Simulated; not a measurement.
**Te: computed property card**

Te:
```
Te
1.0
    4.62501     0.00000     0.00000
   -2.31251     4.00538     0.00000
    0.00000     0.00000     5.90278
Te
3
Cartesian
  1.17140   0.00000   1.96759
 -0.58570   1.01446   3.93518
  1.72681   2.99092   0.00000
```

Space group P3_121 (No. 152), trigonal Se type; conventional cell a = b = 4.625 Å, c = 5.903 Å, α = β = 90.00°, γ = 120.00°.

Method: plane-wave PAW r²SCAN. Structure relaxed to zero pressure with the same functional. Other levels are named where they apply.

### Cell and energy

- Volume per atom: 36.45 Å³
- Density: 5.81 g/cm³

### Electronic structure

- Band gap: 0.55 eV (indirect)
- Valence-band maximum: on the L–H line, 77 % of the way from L
- Conduction-band minimum: at H (2 equivalent valleys)
- Smallest direct gap on the standard path: 0.60 eV

### Mechanics

* **Bulk modulus (Birch–Murnaghan fit)**: 12.6 GPa
* **Pressure derivative B′**: 9.7
* **Elastic constants (relaxed ions, GPa)**: C11 = 19.9, C12 = 5.3, C13 = 16.4, C14 = 8.1, C33 = 59.3, C44 = 23.0
* **Mechanical stability**: stable (all eigenvalues of C positive)
* **Hill bulk and shear moduli**: 15.9 and 10.9 GPa
* **Young's modulus**: 26.5 GPa
* **Poisson's ratio**: 0.22
* **Debye temperature from the elastic constants**: 136 K
* **Piezoelectric stress constants (proper, relaxed ions, C/m²)**: e11 = -0.81, e12 = e26 = 0.81, e14 = -0.17, e25 = 0.17

Measured values beside these (the calculation is for a static lattice, so differences also hold thermal and zero-point effects unless the basis says static lattice):

| quantity | measured | r²SCAN | basis and source |
|---|---|---|---|
| gap (eV) | 0.33 | 0.55 (no spin–orbit coupling) | compiled measured gap; kind and temperature not stated; temperature not stated; as given in Manish Kothakonda, Aaron D. Kaplan, Eric B. Isaacs et al., ACS Materials Au (2022), arXiv:2208.02841 |
| V (Å³/atom) | 33.30 | 36.45 | static lattice; 0 K; as given in K. Lejaeghere, V. Van Speybroeck, G. Van Oost et al., Critical reviews in solid state and materials sciences (2013), arXiv:1204.2733 |
| B₀ (GPa) | 19.0 | 12.6 | temperature not stated; as given in Seho Yi, Zhili Zhu, Xiaolin Cai et al., Inorganic Chemistry (2018), arXiv:1712.00894 |
| C11 (GPa) | 33.0 | 19.9 | temperature not stated; as given in Seho Yi, Zhili Zhu, Xiaolin Cai et al., Inorganic Chemistry (2018), arXiv:1712.00894 |
| C12 (GPa) | 8.0 | 5.3 | temperature not stated; as given in Seho Yi, Zhili Zhu, Xiaolin Cai et al., Inorganic Chemistry (2018), arXiv:1712.00894 |
| C13 (GPa) | 26.0 | 16.4 | temperature not stated; as given in Seho Yi, Zhili Zhu, Xiaolin Cai et al., Inorganic Chemistry (2018), arXiv:1712.00894 |
| C33 (GPa) | 72.0 | 59.3 | temperature not stated; as given in Seho Yi, Zhili Zhu, Xiaolin Cai et al., Inorganic Chemistry (2018), arXiv:1712.00894 |
| C44 (GPa) | 31.0 | 23.0 | temperature not stated; as given in Seho Yi, Zhili Zhu, Xiaolin Cai et al., Inorganic Chemistry (2018), arXiv:1712.00894 |

The cell was relaxed with r²SCAN under the symmetry of its start. A crystal of weakly bound chains computed without a dispersion correction: the cell and the soft elastic constants depend strongly on that. Spin–orbit coupling is left out wherever it is not named.

Potentials: the later of the program's two PAW sets.
